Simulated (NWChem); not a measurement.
# One shape, several levels: C4H4N2 (pyrazine)

Wanted: a comparison of 5 runs (B2PLYP/cc-pVDZ, BHLYP/cc-pVDZ, CAM-B3LYP/cc-pVDZ, M06-2X/cc-pVDZ, wB97X/cc-pVDZ) of C4H4N2 (pyrazine). 

The results are computed with NWChem 7.3.0.

**Experimental background.**

Pyrazine is a planar aromatic ring with two nitrogen atoms opposite each other, whose lone pairs (n) lie in the ring plane and whose π orbitals extend above and below it.

X-ray absorption of the vapour probes the empty orbitals from the 1s levels. At the carbon K-edge, the ground state has pre-edge peaks at 285.3 eV (1s → 1π*) and 285.8 eV (1s → 2π*), a σ*/Rydberg shoulder near 288.2 eV and a 3π* peak near 289.1 eV [2]. At the nitrogen K-edge, the 1π* and 3π* peaks lie at 398.7 and 402.9 eV [2]. The pre-edge positions come from earlier synchrotron work, to which the energy scale was aligned [2]. The 1π*–3π* separations, 3.8 eV for carbon and 4.2 eV for nitrogen, are unaffected by a uniform offset. A non-relativistic calculation should place the absolute energies too low, by roughly 0.1 eV for carbon and 0.2 eV for nitrogen.

Excitation at 266 nm opens vacancies in the π and n orbitals, giving transient bands assigned with the help of calculated spectra [2]:

- **¹B₂u (ππ*):** C 1s → π at 281.4 eV, seen only in about the first 50 fs [2].
- **¹B₃u (nπ*):** C 1s → π* at 287.2 eV; N 1s → n, 1π* and 3π* near 395.3, 397.6 and 401 eV [2].
- **¹Au (nπ*):** C 1s → π* at 284.2 eV; N 1s → n and 1π* at about 396.4 and 399.5 eV [2].

A carbon 1s → n band centred at 282.2 eV, initially broad, is shared by both nπ* states [2]. These bands belong to moving molecules, so a spectrum computed at one fixed geometry is not their direct counterpart.

The ring mode Q6a in S₁ (¹B₃u) appears as quantum beats in time-resolved photoelectron imaging of a molecular beam. Their Fourier transform gives 560 ± 40 cm⁻¹ for pyrazine-h4 and 550 ± 40 cm⁻¹ for pyrazine-d4, assigned by agreement with the known S₁ frequencies [1]. The difference lies well within the uncertainties and does not determine the isotope shift.

Sources

[1] "Ultrafast Internal Conversion of Aromatic Molecules Studied by Photoelectron Spectroscopy using Sub-20 fs Laser Pulses" (2014, doi:10.3390/molecules19022410)
[2] "Electronic dynamics created at conical intersections and its dephasing in aqueous solution" (2024, doi:10.1038/s41567-024-02703-w)

This is context; the session makes no direct comparison.

**1. Starting point**

C4H4N2 has 10 atoms, charge 0, and is taken as a singlet. As SMILES, `c1cnccn1`. The C1–H7 distance was set to 2.389 Å, away from the relaxed value. At this shape a bond of the SMILES string is far longer than usual.

Bond lengths: C1–C2 1.388 Å, C2–N3 1.327 Å, N3–C4 1.327 Å, C4–C5 1.388 Å, C1–N6 1.327 Å, C5–N6 1.327 Å, C2–H8 1.086 Å, C4–H9 1.086 Å, C5–H10 1.086 Å. Some angles: C1–C2–N3 122.0°, C2–C1–N6 122.0°, C2–N3–C4 116.1°, N3–C4–C5 122.0°, C4–C5–N6 122.0°, C1–N6–C5 116.1°, C1–C2–H8 120.8°, N3–C2–H8 117.2°, N3–C4–H9 117.2°, C5–C4–H9 120.8°. A long bond or contact: C2–C5 2.645 Å.

**2. A single-point energy at B2PLYP/cc-pVDZ (run 1)**

test.nw

```
start test
memory 2200 mb
geometry noautosym nocenter noautoz
  C        0.026840      -0.005821      -0.019601
  C       -0.948360      -0.275221       0.931199
  N       -1.422360       0.665779       1.737299
  C       -0.909760       1.879379       1.581299
  C        0.065440       2.148779       0.630599
  N        0.539540       1.207779      -0.175501
  H        0.851400      -1.732600      -1.450700
  H       -1.355160      -1.276121       1.042799
  H       -1.284560       2.664279       2.231799
  H        0.472240       3.149679       0.518899
end
basis spherical bse
  * library cc-pVDZ
end
dft
  xc hfexch 0.53 becke88 0.47 lyp 0.73 mp2 0.27
  dftmp2 semidirect
  grid fine
  convergence energy 1e-08
  maxiter 100
  mulliken
  noprint "final vectors analysis"
end
mp2
  freeze core 6
end
task dft energy
```

On the command line:

```bash
$ nwchem test.nw > test.out
```

The log of the run:

```text
[...]
          Wavefunction type:  closed shell.
          No. of atoms     :    10
          No. of electrons :    42
[...]
          Charge           :     0
          Spin multiplicity:     1
[...]
          AO basis - number of functions:   104
[...]
              XC Information
              --------------
                     Hartree-Fock (Exact) Exchange  0.530
                    Becke 1988 Exchange Functional  0.470
              Lee-Yang-Parr Correlation Functional  0.730
[...]
 d= 0,ls=0.0,diis     1   -263.5081235123 -4.70D+02  7.71D-03  5.10D-01     4.7
[...]
 d= 0,ls=0.0,diis    12   -263.5894503080 -3.96D-09  4.49D-07  2.85D-09    43.7
         Total DFT energy =     -263.589450307995
      One electron energy =     -763.197073677282
           Coulomb energy =      329.552861693416
    Exchange-Corr. energy =      -36.221924093818
 Nuclear repulsion energy =      206.276685769688
[...]
      Total Density - Mulliken Population Analysis
     ---------------------------------------------
    Atom       Charge   Shell Charges
 -----------   ------   -------------------------------------------------------
    1 C    6     6.01   2.01  0.70  0.52  1.86  0.83  0.09
    2 C    6     5.87   2.01  0.69  0.37  2.04  0.66  0.10
    3 N    7     7.19   2.01  0.79  0.74  2.32  1.28  0.05
    4 C    6     5.91   2.01  0.68  0.39  2.05  0.68  0.10
    5 C    6     5.90   2.01  0.68  0.39  2.04  0.68  0.10
    6 N    7     7.16   2.01  0.79  0.73  2.33  1.26  0.04
    7 H    1     1.07   0.46  0.61  0.00
    8 H    1     0.96   0.76  0.17  0.03
    9 H    1     0.97   0.76  0.18  0.03
   10 H    1     0.97   0.76  0.18  0.03
[...]
  Basis functions       =    104
[...]
```

Wall time 52 s (1 thread of AMD EPYC 7R43 (Zen 3), shared host); peak memory 0.35 GiB.

**3. A single-point energy at BHLYP/cc-pVDZ (run 2)**

c4h4n2.nw

```
start c4h4n2
title "C4H4N2"
memory total 2200 mb
geometry units angstrom noautosym nocenter noautoz
  C        0.026840      -0.005821      -0.019601
  C       -0.948360      -0.275221       0.931199
  N       -1.422360       0.665779       1.737299
  C       -0.909760       1.879379       1.581299
  C        0.065440       2.148779       0.630599
  N        0.539540       1.207779      -0.175501
  H        0.851400      -1.732600      -1.450700
  H       -1.355160      -1.276121       1.042799
  H       -1.284560       2.664279       2.231799
  H        0.472240       3.149679       0.518899
end
basis spherical bse
  C library cc-pVDZ
  N library cc-pVDZ
  H library cc-pVDZ
end
dft
  xc bhlyp
  grid fine
  convergence energy 1e-08
  iterations 100
  mulliken
end
task dft
```

On the command line:

```bash
$ nwchem c4h4n2.nw > c4h4n2.out
```

The log of the run:

```text
[...]
          Wavefunction type:  closed shell.
          No. of atoms     :    10
          No. of electrons :    42
[...]
          Charge           :     0
          Spin multiplicity:     1
[...]
          AO basis - number of functions:   104
[...]
              XC Information
              --------------
                        BHLYP Method XC Functional
                     Hartree-Fock (Exact) Exchange  0.500
                        Slater Exchange Functional  0.500 local
                    Becke 1988 Exchange Functional  0.500 non-local
              Lee-Yang-Parr Correlation Functional  1.000
[...]
 d= 0,ls=0.0,diis     1   -263.8940631603 -4.70D+02  8.09D-03  5.31D-01     5.5
[...]
 d= 0,ls=0.0,diis    12   -263.9772648638 -5.31D-09  4.40D-07  3.15D-09    52.2
         Total DFT energy =     -263.977264863777
      One electron energy =     -763.339800757658
           Coulomb energy =      329.703723563816
    Exchange-Corr. energy =      -36.617873439623
 Nuclear repulsion energy =      206.276685769688
[...]
      Total Density - Mulliken Population Analysis
     ---------------------------------------------
    Atom       Charge   Shell Charges
 -----------   ------   -------------------------------------------------------
    1 C    6     6.01   2.01  0.70  0.51  1.87  0.83  0.09
    2 C    6     5.87   2.01  0.69  0.37  2.04  0.66  0.10
    3 N    7     7.18   2.01  0.79  0.74  2.33  1.27  0.05
    4 C    6     5.92   2.01  0.68  0.39  2.06  0.68  0.10
    5 C    6     5.91   2.01  0.68  0.38  2.05  0.68  0.10
    6 N    7     7.15   2.01  0.79  0.73  2.34  1.25  0.04
    7 H    1     1.06   0.46  0.60  0.00
    8 H    1     0.96   0.76  0.17  0.03
    9 H    1     0.97   0.76  0.18  0.03
   10 H    1     0.96   0.76  0.18  0.03
[...]
```

Run time: 53 s. Hardware: 1 thread of AMD EPYC 7R43 (Zen 3), shared host; peak memory 0.11 GiB.

Runs 3 to 4 aren't shown in full; the table further down has their settings and results.

**4. A single-point energy at wB97X/cc-pVDZ (run 5)**

c4h4n2.nw

```
start c4h4n2
memory total 2200 mb
geometry units angstrom noautosym nocenter noautoz
 C     0.026840   -0.005821   -0.019601
 C    -0.948360   -0.275221    0.931199
 N    -1.422360    0.665779    1.737299
 C    -0.909760    1.879379    1.581299
 C     0.065440    2.148779    0.630599
 N     0.539540    1.207779   -0.175501
 H     0.851400   -1.732600   -1.450700
 H    -1.355160   -1.276121    1.042799
 H    -1.284560    2.664279    2.231799
 H     0.472240    3.149679    0.518899
end
basis spherical bse
 C library cc-pVDZ
 N library cc-pVDZ
 H library cc-pVDZ
end
dft
 xc wb97x
 grid fine
 convergence energy 1e-08
 iterations 100
 mulliken
end
task dft
```

On the command line:

```bash
$ nwchem c4h4n2.nw > c4h4n2.out
```

The log of the run:

```text
[...]
          Wavefunction type:  closed shell.
          No. of atoms     :    10
          No. of electrons :    42
[...]
          Charge           :     0
          Spin multiplicity:     1
[...]
          AO basis - number of functions:   104
[...]
              XC Information
              --------------
                       wb97x  Method XC Functional
                     Hartree-Fock (Exact) Exchange  1.000
                         wb97x Exchange Functional  1.000
                      wb97x Correlation Functional  1.000
[...]
 d= 0,ls=0.0,diis     1   -263.9834979211 -4.70D+02  7.34D-03  5.96D-01    10.7
[...]
 d= 0,ls=0.0,diis    12   -264.0691107722 -3.01D-09  7.13D-07  2.82D-09   135.1
         Total DFT energy =     -264.069110772157
      One electron energy =     -763.410472144496
           Coulomb energy =      329.761715230774
    Exchange-Corr. energy =      -36.697039628124
 Nuclear repulsion energy =      206.276685769688
[...]
      Total Density - Mulliken Population Analysis
     ---------------------------------------------
    Atom       Charge   Shell Charges
 -----------   ------   -------------------------------------------------------
    1 C    6     6.03   2.01  0.69  0.51  1.89  0.84  0.09
    2 C    6     5.90   2.01  0.68  0.39  2.06  0.66  0.10
    3 N    7     7.14   2.01  0.79  0.71  2.34  1.25  0.04
    4 C    6     5.94   2.01  0.67  0.40  2.08  0.69  0.09
    5 C    6     5.93   2.01  0.68  0.40  2.06  0.68  0.10
    6 N    7     7.11   2.01  0.78  0.71  2.35  1.22  0.04
    7 H    1     1.06   0.47  0.59  0.00
    8 H    1     0.96   0.75  0.18  0.03
    9 H    1     0.96   0.75  0.18  0.03
   10 H    1     0.96   0.75  0.18  0.03
[...]
```

Wall time 2.3 min (1 thread of AMD EPYC 7R43 (Zen 3), shared host); peak memory 0.11 GiB.

**5. Overview of the runs**

```
run              level  frozen core orbitals  energy (Eh)  dipole moment (D)  wall time
  1     B2PLYP/cc-pVDZ                     6  -263.888504               2.25       52 s
  2      BHLYP/cc-pVDZ                     –  -263.977265               2.19       53 s
  3  CAM-B3LYP/cc-pVDZ                     –  -264.007146               2.21    2.1 min
  4     M06-2X/cc-pVDZ                     –  -264.045386               2.12       53 s
  5      wB97X/cc-pVDZ                     –  -264.069111               2.18    2.3 min
```

**6. What came out**

```
            quantity          value
 run 5: total energy  -264.06911 Eh
run 5: dipole moment         2.18 D
  run 5: HOMO energy       -9.04 eV
  run 5: LUMO energy       -1.25 eV
run 5: HOMO–LUMO gap        7.79 eV
```

The dipole moment (its size) runs from 2.12 D (M06-2X/cc-pVDZ) to 2.25 D (B2PLYP/cc-pVDZ). A double hybrid's value is that of its SCF part. Over runs 2, 3, 4, 5 the HOMO–LUMO gap runs from 5.42 eV (M06-2X/cc-pVDZ) to 7.79 eV (wB97X/cc-pVDZ). Totals of different functionals can't be ranked against each other. In runs 1, 2, 3, 4, 5 a closed-shell determinant meets a far-stretched bond, which it describes badly. All runs together took 7 min, the longest 2.3 min.
